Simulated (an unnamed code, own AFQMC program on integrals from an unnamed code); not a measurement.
**CH₃Al (singlet): quantum Monte Carlo beside coupled cluster at scale of all distances = 1.313, cc-pVDZ**

Aim: compute CH₃Al (singlet) with auxiliary-field quantum Monte Carlo on the same integrals as coupled cluster, and set the energies side by side.

Computed with the unnamed code, Gaussian basis, and an in-house AFQMC program on its integrals; all values are calculated. Level: cc-pVDZ, frozen cores.

To be run: PBE (unrestricted); r2SCAN (unrestricted); PBE0 (unrestricted); B3LYP (unrestricted); wB97M-V (unrestricted); B2PLYP (unrestricted); CCSD(T) on RHF; CCSDT(Q) on RHF; Phaseless AFQMC, CISD trial on RHF; Phaseless AFQMC, single-determinant trial on RHF; UHF; CCSD(T) on UHF; CCSDT(Q) on UHF; Phaseless AFQMC, single-determinant trial on UHF.

3 further runs of the same task are left out: 3 that didn't finish.

## (1) The system

The geometry derives from a PBE0/def2-TZVP stationary point (not a proven minimum). All distances are scaled together.

5 atoms, charge 0, spin multiplicity 1.

Atoms are counted from 1 here; the program's logs count them from 0.

Bond lengths: Al1–C2 2.340 Å.

## (2) PBE (unrestricted)

in.yaml reads:

```yaml
crystal:
  periodic: [false, false, false]
  atoms:
    - {symbol: Al, position_ang: [-0.030065, 0.000000, 0.768037]}
    - {symbol: C, position_ang: [0.059159, -0.000001, -1.570017]}
    - {symbol: H, position_ang: [0.210892, 0.000002, 2.818961]}
    - {symbol: H, position_ang: [-0.055510, 1.198122, -2.335037]}
    - {symbol: H, position_ang: [-0.055510, -1.198124, -2.335035]}
basis:
  gaussian: {orbitals: cc-pVDZ}
magnetization: {spin_polarized: true, initial_magnetization: 0}
hamiltonian: {xc: {name: PBE}}
output: {orbitals: {seedname: orbitals}}
```

Run with:

```
> dft run in.yaml --threads 1 --pin off --events-out ev --progress --plain --max-ram 1382MiB
```

What it wrote:

```text
Functional definition: PBE
  name "PBE"
  cite "Perdew, Burke & Ernzerhof, Phys. Rev. Lett. 77, 3865 (1996) doi:10.1103/PhysRevLett.77.3865"
  parent pbe
  parameter kappa = 0.804
  parameter beta = 0.06672455060314922
  exchange = pbe_x(kappa = kappa, mu = beta*pi^2/3)
  correlation = pbe_c(beta = beta)
607 factors; their error is unknown
mean field evaluation 1: about -7656.8235 eV, gradient 4.4e1 eV
mean field evaluation 2: about -7523.8826 eV, gradient 8.8e1 eV
mean field evaluation 4: about -7657.6817 eV, gradient 3.0e1 eV
mean field evaluation 8: about -7670.0049 eV, gradient 6.4e0 eV
mean field evaluation 16: about -7670.3977 eV, gradient 2.1e-3 eV
mean field evaluation 32: about -7658.0750 eV, gradient 4.2e1 eV
mean field evaluation 64: about -7670.3882 eV, gradient 1.5e0 eV
mean field evaluation 96: about -7670.6293 eV, gradient 1.3e-1 eV
mean field evaluation 128: about -7670.1888 eV, gradient 3.2e0 eV
mean field -7670.62991344 eV, -281.8904499793 hartree, gradient 1.9e-5 eV, S^2 0.782409; 10 other end points of the search recorded, 0 dependent functions left out
reference -7670.62994779 eV, -281.8904512416 hartree; 11, 11 occupied and 36, 36 virtual orbitals, 607 factors
Total energy: -7670.62994779 eV, -281.8904512416 hartree
```

Wall time 3.3 s (1 thread of Intel Xeon 6975P-C (Granite Rapids), shared host).

From the report: ⟨S²⟩ of the determinant 0.782 (pure singlet: 0.00). The determinant is far from a pure spin state, so its energy mixes those of several spin states (harmless only where they are near-degenerate, as at dissociation).

## (3) r2SCAN (unrestricted)

in.yaml: that of step 2 with these lines changed.

```diff
@@ -11,3 +11,2 @@
 magnetization: {spin_polarized: true, initial_magnetization: 0}
-hamiltonian: {xc: {name: PBE}}
-output: {orbitals: {seedname: orbitals}}
+hamiltonian: {xc: {name: r2SCAN}}
```

Same command.

What it wrote, cut to the lines that bear on the results:

```text
Functional definition: r2SCAN
  name "r2SCAN"
  cite "Furness, Kaplan, Ning, Perdew & Sun, J. Phys. Chem. Lett. 11, 8208 (2020) doi:10.1021/acs.jpclett.0c02405"
  cite "Furness, Kaplan, Ning, Perdew & Sun, J. Phys. Chem. Lett. 11, 9248 (2020) doi:10.1021/acs.jpclett.0c03077"
  parent r2scan
[...]
607 factors; their error is unknown
[...]
mean field -7674.31067106 eV, -282.0257153269 hartree, gradient 1.3e-5 eV, S^2 0.907014; 11 other end points of the search recorded, 0 dependent functions left out
reference -7674.31068470 eV, -282.0257158280 hartree; 11, 11 occupied and 36, 36 virtual orbitals, 607 factors
Total energy: -7674.31068470 eV, -282.0257158280 hartree
```

It took 8 s on 1 thread of Intel Xeon 6975P-C (Granite Rapids), shared host.

From the report: ⟨S²⟩ of the determinant 0.907 (pure singlet: 0.00). The determinant is far from a pure spin state, so its energy mixes those of several spin states (harmless only where they are near-degenerate, as at dissociation).

## (4) PBE0 (unrestricted)

in.yaml: that of step 3 with these lines changed.

```diff
@@ -11,2 +11,3 @@
 magnetization: {spin_polarized: true, initial_magnetization: 0}
-hamiltonian: {xc: {name: r2SCAN}}
+hamiltonian: {xc: {name: PBE0}}
+output: {orbitals: {seedname: orbitals}}
```

Launched as before.

What it wrote, cut to the lines that bear on the results:

```text
Functional definition: PBE0
  name "PBE0"
  cite "Adamo & Barone, J. Chem. Phys. 110, 6158 (1999) doi:10.1063/1.478522"
  cite "Perdew, Burke & Ernzerhof, Phys. Rev. Lett. 77, 3865 (1996) doi:10.1103/PhysRevLett.77.3865"
  parent pbe
[...]
445 factors; integrals over basis functions are off by at most 1.2e-3 eV
[...]
mean field -7671.12017489 eV, -281.9084667551 hartree, gradient 2.7e-5 eV, S^2 0.913321; 6 other end points of the search recorded, 0 dependent functions left out
reference -7671.12020078 eV, -281.9084677067 hartree; 11, 11 occupied and 36, 36 virtual orbitals, 445 factors
Total energy: -7671.12020078 eV, -281.9084677067 hartree
```

It took 2.7 s on 1 thread of Intel Xeon 6975P-C (Granite Rapids), shared host.

From the report: ⟨S²⟩ of the determinant 0.913 (pure singlet: 0.00). The determinant is far from a pure spin state, so its energy mixes those of several spin states (harmless only where they are near-degenerate, as at dissociation).

## (5) B3LYP (unrestricted)

in.yaml: that of step 4 with these lines changed.

```diff
@@ -11,3 +11,2 @@
 magnetization: {spin_polarized: true, initial_magnetization: 0}
-hamiltonian: {xc: {name: PBE0}}
-output: {orbitals: {seedname: orbitals}}
+hamiltonian: {xc: {name: B3LYP}}
```

Same command.

What it wrote, cut to the lines that bear on the results:

```text
Functional definition: B3LYP
  name "B3LYP"
  cite "Stephens, Devlin, Chabalowski & Frisch, J. Phys. Chem. 98, 11623 (1994) doi:10.1021/j100096a001"
  cite "Becke, Phys. Rev. A 38, 3098 (1988) doi:10.1103/PhysRevA.38.3098"
  cite "Lee, Yang & Parr, Phys. Rev. B 37, 785 (1988) doi:10.1103/PhysRevB.37.785"
  cite "Vosko, Wilk & Nusair, Can. J. Phys. 58, 1200 (1980) doi:10.1139/p80-159"
[...]
445 factors; integrals over basis functions are off by at most 1.2e-3 eV
[...]
mean field -7676.44722790 eV, -282.1042323424 hartree, gradient 1.8e-5 eV, S^2 0.894293; 5 other end points of the search recorded, 0 dependent functions left out
reference -7676.44744851 eV, -282.1042404500 hartree; 11, 11 occupied and 36, 36 virtual orbitals, 445 factors
Total energy: -7676.44744851 eV, -282.1042404500 hartree
```

Run time: 2.4 s. Hardware: 1 thread of Intel Xeon 6975P-C (Granite Rapids), shared host.

From the report: ⟨S²⟩ of the determinant 0.894 (pure singlet: 0.00). The determinant is far from a pure spin state, so its energy mixes those of several spin states (harmless only where they are near-degenerate, as at dissociation).

## (6) wB97M-V (unrestricted)

in.yaml: that of step 5 with these lines changed.

```diff
@@ -11,2 +11,3 @@
 magnetization: {spin_polarized: true, initial_magnetization: 0}
-hamiltonian: {xc: {name: B3LYP}}
+hamiltonian: {xc: {name: wB97M-V}}
+output: {orbitals: {seedname: orbitals}}
```

Same command.

What it wrote, cut to the lines that bear on the results:

```text
Functional definition: wB97M-V
  name "wB97M-V"
  cite "Mardirossian & Head-Gordon, J. Chem. Phys. 144, 214110 (2016) doi:10.1063/1.4952647"
  cite "Becke, J. Chem. Phys. 107, 8554 (1997) doi:10.1063/1.475007"
  cite "Vydrov & Van Voorhis, J. Chem. Phys. 133, 244103 (2010) doi:10.1063/1.3521275"
  # Of w^i u^j: cxij and so on, Table III.
[...]
  gx(w, u) = 1 - cx + cx01*u + cx10*w
  gss(w, u) = css00 + css04*u^4 + css10*w + css20*w^2 + css43*w^4*u^3
  gos(w, u) = cos00 + cos10*w + (cos20 + cos21*u)*w^2 + (cos60 + cos61*u)*w^6
[...]
      + integral(e_c_pw_mod_opposite_spin*gos(b97_w_opposite, b97_u_opposite)) + vv10(b, c)
445 factors; integrals over basis functions are off by at most 1.2e-3 eV
165 factors; integrals over basis functions are off by at most 2.1e-5 eV
[...]
mean field -7674.21534018 eV, -282.0222119817 hartree, gradient 1.5e-5 eV, S^2 0.930078; 6 other end points of the search recorded, 0 dependent functions left out
reference -7674.21538282 eV, -282.0222135486 hartree; 11, 11 occupied and 36, 36 virtual orbitals, 445 factors
Total energy: -7674.21538282 eV, -282.0222135486 hartree
```

It took 9 s on 1 thread of Intel Xeon 6975P-C (Granite Rapids), shared host.

From the report: ⟨S²⟩ of the determinant 0.930 (pure singlet: 0.00). The determinant is far from a pure spin state, so its energy mixes those of several spin states (harmless only where they are near-degenerate, as at dissociation).

## (7) B2PLYP (unrestricted)

in.yaml: that of step 6 with these lines changed.

```diff
@@ -11,3 +11,3 @@
 magnetization: {spin_polarized: true, initial_magnetization: 0}
-hamiltonian: {xc: {name: wB97M-V}}
-output: {orbitals: {seedname: orbitals}}
+hamiltonian: {xc: {name: B2PLYP}}
+correlation: {electrons: outside_noble_gas}
```

Same command.

What it wrote, cut to the lines that bear on the results:

```text
Functional definition: B2PLYP
  name "B2PLYP"
  cite "Grimme, J. Chem. Phys. 124, 034108 (2006) doi:10.1063/1.2148954"
  cite "Becke, Phys. Rev. A 38, 3098 (1988) doi:10.1103/PhysRevA.38.3098"
  cite "Lee, Yang & Parr, Phys. Rev. B 37, 785 (1988) doi:10.1103/PhysRevB.37.785"
[...]
445 factors; integrals over basis functions are off by at most 1.2e-3 eV
[...]
mean field -7669.22720319 eV, -281.8389013284 hartree, gradient 3.9e-6 eV, S^2 0.991605; 9 other end points of the search recorded, 0 dependent functions left out
6 core orbitals not correlated: weight in the atoms' cores, before any rotation towards them, 1.000 or more for the frozen orbitals, at most 0.000 for the correlated occupied ones
reference -7669.22734373 eV, -281.8389064930 hartree; 5, 5 occupied and 36, 36 virtual orbitals, 445 factors
second order -6.34290998 eV of doubles, -0.00000000 eV of singles
Total energy: -7670.93992942 eV, -281.9018428565 hartree
```

Wall time 3.6 s (1 thread of Intel Xeon 6975P-C (Granite Rapids), shared host).

From the report: ⟨S²⟩ of the determinant 0.992 (pure singlet: 0.00). The determinant is far from a pure spin state, so its energy mixes those of several spin states (harmless only where they are near-degenerate, as at dissociation).

## (8) CCSD(T) on RHF

in.yaml: that of step 7 with these lines changed.

```diff
@@ -10,4 +10,3 @@
   gaussian: {orbitals: cc-pVDZ}
-magnetization: {spin_polarized: true, initial_magnetization: 0}
-hamiltonian: {xc: {name: B2PLYP}}
-correlation: {electrons: outside_noble_gas}
+magnetization: {spin_polarized: false}
+correlation: {method: ccsd_t, electrons: outside_noble_gas, hamiltonian_folder: ham}
```

Same command.

What it wrote, cut to the lines that bear on the results:

```text
Functional definition: HF
  name "HF"
  cite "Fock, Z. Phys. 61, 126 (1930) doi:10.1007/BF01340294"
  parent pbe
[...]
445 factors; integrals over basis functions are off by at most 1.2e-3 eV
[...]
mean field -7652.44174949 eV, -281.2220472826 hartree, gradient 2.4e-6 eV, S^2 0.000000; 9 other end points of the search recorded, 0 dependent functions left out; unrestricted orbitals would lower it
determinant -7652.44174949 eV, -281.2220472826 hartree, with singles and doubles -7659.78726746 eV, -281.4919900890 hartree
determinant -7650.81676491 eV, -281.1623302007 hartree, with singles and doubles -7657.41482916 eV, -281.4048045895 hartree
determinant -7647.91047337 eV, -281.0555259563 hartree, with singles and doubles -7654.57122100 eV, -281.3003039169 hartree
[...]
unrestricted determinant -7654.07446040 eV, -281.2820483018 hartree, S^2 1.1252
6 core orbitals not correlated: weight in the atoms' cores, before any rotation towards them, 1.000 or more for the frozen orbitals, at most 0.000 for the correlated occupied ones
reference -7652.44174949 eV, -281.2220472826 hartree; 5, 5 occupied and 36, 36 virtual orbitals, 445 factors
second order -6.11497177 eV of doubles, -0.00000000 eV of singles
cycle   1  -7.34087422 eV  change    4.6e-3 eV  update   1.1e-2
[...]
cycle  13  -7.35131964 eV  change    5.1e-6 eV  update   2.6e-6
perturbative correction -0.53521328 eV, -0.0196687251 hartree
Total energy: -7660.32828241 eV, -281.5118720217 hartree
```

Wall time 1.5 s (1 thread of Intel Xeon 6975P-C (Granite Rapids), shared host).

From the report: correlation -7.8865 eV; T1 0.083; largest double amplitude 0.22.

This run also writes the integrals to the folder ham.

## (9) CCSDT(Q) on RHF

in.yaml: that of step 8 with these lines changed.

```diff
@@ -11,2 +11,2 @@
 magnetization: {spin_polarized: false}
-correlation: {method: ccsd_t, electrons: outside_noble_gas, hamiltonian_folder: ham}
+correlation: {method: ccsdt_q, electrons: outside_noble_gas}
```

Same command.

What it wrote, cut to the lines that bear on the results:

```text
Functional definition: HF
  name "HF"
  cite "Fock, Z. Phys. 61, 126 (1930) doi:10.1007/BF01340294"
  parent pbe
[...]
878 factors; integrals over basis functions are off by at most 1.7e-7 eV
[...]
mean field -7652.44176496 eV, -281.2220478510 hartree, gradient 2.4e-6 eV, S^2 0.000000; 9 other end points of the search recorded, 0 dependent functions left out; unrestricted orbitals would lower it
determinant -7652.44176496 eV, -281.2220478510 hartree, with singles and doubles -7659.78729035 eV, -281.4919909302 hartree
determinant -7650.81678370 eV, -281.1623308912 hartree, with singles and doubles -7657.41486120 eV, -281.4048057668 hartree
determinant -7647.91049125 eV, -281.0555266134 hartree, with singles and doubles -7654.57122937 eV, -281.3003042245 hartree
[...]
unrestricted determinant -7654.07448299 eV, -281.2820491317 hartree, S^2 1.1252
6 core orbitals not correlated: weight in the atoms' cores, before any rotation towards them, 1.000 or more for the frozen orbitals, at most 0.000 for the correlated occupied ones
reference -7652.44176496 eV, -281.2220478510 hartree; 5, 5 occupied and 36, 36 virtual orbitals, 878 factors
second order -6.11504007 eV of doubles, -0.00000000 eV of singles
cycle   1  -6.53785905 eV  change   -4.2e-1 eV  update   1.6e-1
[...]
cycle  27  -7.90949695 eV  change    2.9e-7 eV  update   7.3e-7
perturbative correction -0.06949886 eV, -0.0025540359 hartree
Total energy: -7660.42076077 eV, -281.5152705387 hartree
```

Wall time 6.5 s (1 thread of Intel Xeon 6975P-C (Granite Rapids), shared host).

From the report: correlation -7.9790 eV; T1 0.077; largest double amplitude 0.28.

## (10) Phaseless AFQMC, CISD trial on RHF

It reads the integrals that the CCSD(T) run on this determinant wrote.

Run with:

```
> afqmc ham --method phaseless --trial cisd --walkers 60 --populations 1 --least-time 40 --time-step 0.005 --steps-per-block 50 --equilibration-blocks 40 --max-blocks 300 --target-error 0.00076 --factor-cut 1e-05 --seed 9343 --release-times 0.24,0.51,0.99,1.62,2.4 --release-step 0.03 --release-every 4 --taylor-order 6
```

What it wrote:

```text
orbitals 41  electrons 5 5  factors 297 of 445
reference energy -281.22204728 Eh
CCSD correlation -0.27015582 Eh in 16 cycles, weight of the determinant in the CISD state 0.6966
energy of the start -281.492203 Eh
 block  time / (1/Eh)  mean weight  energy / Eh
     1     0.250  0.9989  -281.487043
     2     0.500  0.9990  -281.489142
     3     0.750  1.0009  -281.489175
     4     1.000  0.9998  -281.490985
     5     1.250  0.9991  -281.498102
     6     1.500  0.9994  -281.501859
     7     1.750  0.9996  -281.499503
     8     2.000  1.0016  -281.497384
     9     2.250  0.9996  -281.496824
    10     2.500  0.9999  -281.504492
    17     4.250  0.9999  -281.512476
    25     6.250  0.9986  -281.506743
    33     8.250  0.9997  -281.527361
    41    10.250  1.0004  -281.514004
    49    12.250  0.9985  -281.515668
    57    14.250  1.0004  -281.511518
    65    16.250  0.9967  -281.578529
    73    18.250  0.9982  -281.505804
    81    20.250  1.0018  -281.508322
    89    22.250  0.9988  -281.526419
    97    24.250  0.9994  -281.517100
   105    26.250  1.0017  -281.483825
   113    28.250  1.0005  -281.521621
   121    30.250  0.9993  -281.516553
   129    32.250  1.0008  -281.510044
   137    34.250  0.9997  -281.521928
   145    36.250  0.9980  -281.529462
   153    38.250  1.0003  -281.536409
   161    40.250  1.0013  -281.514932
   169    42.250  1.0011  -281.505141
   177    44.250  1.0025  -281.504312
   185    46.250  0.9996  -281.496560
   193    48.250  0.9991  -281.501141
   201    50.250  1.0045  -281.498715
   209    52.250  1.0003  -281.521662
   217    54.250  1.0001  -281.501250
   225    56.250  0.9996  -281.505330
   233    58.250  0.9996  -281.508551
   241    60.250  0.9986  -281.499154
   249    62.250  1.0038  -281.498412
   257    64.250  0.9989  -281.503886
   265    66.250  0.9996  -281.507209
   273    68.250  0.9999  -281.514028
   281    70.250  0.9996  -281.531599
   289    72.250  1.0001  -281.522972
   297    74.250  1.0007  -281.499636
   305    76.250  1.0008  -281.504243
   313    78.250  1.0003  -281.511858
   321    80.250  0.9994  -281.497831
   329    82.250  0.9994  -281.509140
   337    84.250  1.0001  -281.502832
blocks merged  error / Eh  count
     1  0.000688  300
     2  0.000843  150
     4  0.001049  75
     8  0.001261  37
    16  0.001500  18
    32  0.001387  9
released: time / (1/Eh)  energy / Eh  error  mean overlap
  0.24  -281.510228  0.001728  1.0048
  0.51  -281.513969  0.001808  0.9899
  0.99  -281.511967  0.001796  0.9849
  1.62  -281.511813  0.002077  0.9883
  2.40  -281.512459  0.003866  1.0051
energy -281.509681 +/- 0.001500 Eh
```

Energy -7660.2687 ± 0.0408 eV. Caveats: constraint bias not in the error; error above the target.

## (11) Phaseless AFQMC, single-determinant trial on RHF

It reads the integrals that the CCSD(T) run on this determinant wrote.

Run with:

```
> afqmc ham --method phaseless --trial hf --walkers 120 --populations 1 --least-time 40 --time-step 0.005 --steps-per-block 20 --equilibration-blocks 160 --max-blocks 600 --target-error 0.00228 --factor-cut 1e-05 --seed 6067 --taylor-order 6
```

What it wrote:

```text
orbitals 41  electrons 5 5  factors 297 of 445
reference energy -281.22204728 Eh
CCSD correlation -0.27015582 Eh in 16 cycles, weight of the determinant in the CISD state 0.6966
energy of the start -281.222047 Eh
 block  time / (1/Eh)  mean weight  energy / Eh
     1     0.100  1.0008  -281.264670
     2     0.200  1.0026  -281.305449
     3     0.300  1.0001  -281.328184
     4     0.400  1.0027  -281.351568
     5     0.500  1.0005  -281.362016
     6     0.600  1.0000  -281.380209
     7     0.700  1.0017  -281.391295
     8     0.800  1.0009  -281.399340
     9     0.900  0.9991  -281.411071
    10     1.000  1.0014  -281.416988
    20     2.000  0.9985  -281.453906
    39     3.900  1.0022  -281.482234
    58     5.800  1.0006  -281.483490
    77     7.700  0.9974  -281.504394
    96     9.600  0.9992  -281.498458
   115    11.500  1.0012  -281.482705
   134    13.400  0.9996  -281.487854
   153    15.300  1.0012  -281.542082
   172    17.200  0.9990  -281.533752
   191    19.100  1.0008  -281.522038
   210    21.000  1.0000  -281.536024
   229    22.900  1.0008  -281.492920
   248    24.800  1.0020  -281.489088
   267    26.700  1.0019  -281.469138
   286    28.600  1.0009  -281.525560
   305    30.500  1.0027  -281.485971
   324    32.400  0.9995  -281.473590
   343    34.300  0.9999  -281.565517
   362    36.200  1.0005  -281.542968
   381    38.100  0.9988  -281.494360
   400    40.000  1.0017  -281.506507
   419    41.900  0.9974  -281.539725
   438    43.800  1.0013  -281.559965
   457    45.700  1.0008  -281.510935
   476    47.600  0.9993  -281.487158
   495    49.500  1.0003  -281.509509
   514    51.400  1.0011  -281.460581
   533    53.300  1.0019  -281.523284
   552    55.200  0.9993  -281.499933
   571    57.100  1.0002  -281.492809
   590    59.000  0.9994  -281.566497
   609    60.900  0.9988  -281.489303
   628    62.800  0.9983  -281.532297
   647    64.700  1.0008  -281.544008
   666    66.600  0.9996  -281.467613
   685    68.500  1.0023  -281.512772
   704    70.400  0.9994  -281.491221
   723    72.300  0.9994  -281.484690
   742    74.200  0.9981  -281.493127
blocks merged  error / Eh  count
     1  0.001224  600
     2  0.001629  300
     4  0.002124  150
     8  0.002598  75
    16  0.003045  37
    32  0.003063  18
    64  0.003864  9
energy -281.508343 +/- 0.003063 Eh
```

Energy -7660.2322 ± 0.0833 eV. Caveats: constraint bias not in the error.

## (12) UHF

in.yaml: that of step 9 with these lines changed.

```diff
@@ -10,3 +10,4 @@
   gaussian: {orbitals: cc-pVDZ}
-magnetization: {spin_polarized: false}
-correlation: {method: ccsdt_q, electrons: outside_noble_gas}
+magnetization: {spin_polarized: true, initial_magnetization: 0}
+hamiltonian: {xc: hf}
+output: {orbitals: {seedname: orbitals}}
```

Run with:

```
> dft run in.yaml --threads 1 --pin off --events-out ev --progress --plain --max-ram 1382MiB
```

What it wrote, cut to the lines that bear on the results:

```text
Functional definition: HF
  name "HF"
  cite "Fock, Z. Phys. 61, 126 (1930) doi:10.1007/BF01340294"
  parent pbe
[...]
445 factors; integrals over basis functions are off by at most 1.2e-3 eV
[...]
mean field -7654.07446040 eV, -281.2820483018 hartree, gradient 1.5e-5 eV, S^2 1.125234; 7 other end points of the search recorded, 0 dependent functions left out
reference -7654.07446040 eV, -281.2820483018 hartree; 11, 11 occupied and 36, 36 virtual orbitals, 445 factors
Total energy: -7654.07446040 eV, -281.2820483018 hartree
```

It took 0.81 s on 1 thread of Intel Xeon 6975P-C (Granite Rapids), shared host.

From the report: ⟨S²⟩ of the determinant 1.125 (pure singlet: 0.00). The determinant is far from a pure spin state, so its energy mixes those of several spin states (harmless only where they are near-degenerate, as at dissociation).

(Continued in part 2 of 2.)
